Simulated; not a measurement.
In plane-wave PAW LDA, Au in the fcc (Cu type) structure (Fm-3m) relaxes to a = 4.046 Å. Au has 12 nearest neighbours from 2.86 Å (cuboctahedral).

Electronic character: metallic (no gap).

An equation-of-state fit gives a bulk modulus of 194 GPa. The relaxed-ion elastic constants in GPa are C11 = 214, C12 = 186, C44 = 37.5. The elastic constants imply a Debye temperature near 150 K. The phonon dispersion is stable (no imaginary branch).

Measured, for comparison: a (Å) 4.062 [static lattice; 0 K; as given in Daniel Mejia-Rodriguez, S. B. Trickey, Physical review. B. (2018), arXiv:1807.09216] against 4.046; B₀ (GPa) 182 [static lattice; 0 K; as given in Daniel Mejia-Rodriguez, S. B. Trickey, Physical review. B. (2018), arXiv:1807.09216] against 194; C11 (GPa) 202 [0 K or low temperature; 0 K; as given in Cristiano Malica, Andrea Dal Corso, Journal of Physics Condensed Matter (2021), arXiv:2109.00459] against 214. The calculation is for a static lattice.

The cell was relaxed with LDA under the symmetry of its start. As this level gives no gap, shear constants depend on the k-mesh and smearing (Fermi–Dirac, 0.1 eV here). As this level gives no gap, phonon frequencies hold no LO–TO term and depend on the k-mesh and smearing (Fermi–Dirac, 0.1 eV here). Scalar-relativistic: spin–orbit coupling is off unless named, which matters more the heavier the elements.

Potentials: the earlier of the program's two PAW sets. The files were generated under PBE; for other functionals the program regenerates the frozen cores, and for LDA and PBEsol the local potential too.
